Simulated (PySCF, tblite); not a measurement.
**(CH3CH2)2CHF: infrared bands and NMR shifts**

Wanted: the infrared bands and NMR shifts of (CH3CH2)2CHF (`CCC(F)CC`), by calculation.

Programs: tblite 0.8.0 and PySCF 2.14.0, with density-fitted response routines of our own. Each step states its level of theory. These are calculated values for one molecule in the gas phase, unless marked as measured. Atoms count from 0, in the outputs and in this text.

### Step 1. The molecule as given

17 atoms, charge 0, multiplicity 1; geometry from: GFN2-xTB.

Bonds of the start (Å): C0–C1 1.52, C1–C2 1.53, C2–F3 1.39, C2–C4 1.53, C4–C5 1.52, C0–H6 1.09, C0–H7 1.09, C0–H8 1.09, C1–H9 1.09, C1–H10 1.09, C2–H11 1.10, C4–H12 1.09, C4–H13 1.09, C5–H14 1.09, C5–H15 1.09, C5–H16 1.09.

### Step 2. Infrared spectrum with GFN2-xTB

What the job is given:

```
{"job": {"kind": "ir", "xc": "GFN2-xTB", "basis": "xTB"}, "charge": 0, "multiplicity": 1}
C     -2.513576     0.380012     0.210846
C     -1.281211    -0.513724     0.285276
C      0.003421     0.263489     0.010064
F     -0.049497     0.756840    -1.285151
C      1.258174    -0.594749     0.149837
C      2.529882     0.218853    -0.061765
H     -3.416992    -0.205315     0.361367
H     -2.569752     0.859567    -0.763032
H     -2.470761     1.153691     0.974356
H     -1.204925    -0.965333     1.275418
H     -1.362660    -1.315088    -0.451633
H      0.066109     1.150458     0.654928
H      1.208759    -1.398434    -0.587481
H      1.260952    -1.042980     1.144545
H      2.618524     0.993486     0.697129
H      2.511161     0.694468    -1.039237
H      3.405396    -0.423210    -0.005540
```

**Question.** This job is followed by: GIAO PBE0/pcSseg-1 NMR shielding, non-relativistic, gas phase. What will the session give for the following? strongest single infrared mode (GFN2-xTB); zero-point energy (GFN2-xTB); 13C shifts against TMS (PBE0/pcSseg-1, means over atoms taken as alike); 1H shifts against TMS (PBE0/pcSseg-1, means over atoms taken as alike); 19F shifts against CFCl3 (PBE0/pcSseg-1).

**Answer**, as computed:

| quantity | value |
| --- | --- |
| strongest single infrared mode (GFN2-xTB) | 968 cm⁻¹, 76 km/mol |
| zero-point energy (GFN2-xTB) | 94.5 kcal/mol |
| 13C shifts against TMS (PBE0/pcSseg-1, means over atoms taken as alike) | 99.7, 34.5, 13.2 ppm |
| 1H shifts against TMS (PBE0/pcSseg-1, means over atoms taken as alike) | 4.16, 1.63, 1.28, 1.19 ppm |
| 19F shifts against CFCl3 (PBE0/pcSseg-1) | -224.7 ppm |
| measured, and computed on the same scale | F3 δ -172.9, -224.7 ppm |

**Reading.** No mode is imaginary among the 45: a minimum at this level. The strongest single mode, at 968 cm⁻¹, is spread over many atoms; the largest shares are those of C2, F3. GFN2-xTB is a fitted tight-binding method: band positions and strengths are rough. Its intensities can rank the bands wrongly. H11 (hydrogen on an sp3 CH bonded to F) lies farthest downfield among hydrogen, at 4.16 ppm; its carbon carries F, hence the downfield position. At PBE0/pcSseg-1: Shielding is most anisotropic at F3 (span 91 ppm, paramagnetic term -81 ppm). The one measured 19F shift is missed by -51.8 ppm (computed less measured, unscaled). Vibration, temperature and solvent are missing from the calculation, and it holds one conformer, so part of the miss against the measured shifts is not the functional's.

**Sources of the measured values.**

From G. Saielli, R. Bini, A. Bagno, Computational 19F NMR. 2. Organic compounds, RSC Adv. 2014, ESI (exp. from Berger-Braun-Kalinowski 1994 and Everett 1995): 19F shift of F3 against CFCl3 (phase not stated) -172.9 ppm.

Time and hardware: one of the runs behind this, the PBE0/pcSseg-1 NMR shielding run (17 atoms in its input), took 12 s (wall time) on one thread (processor not recorded).
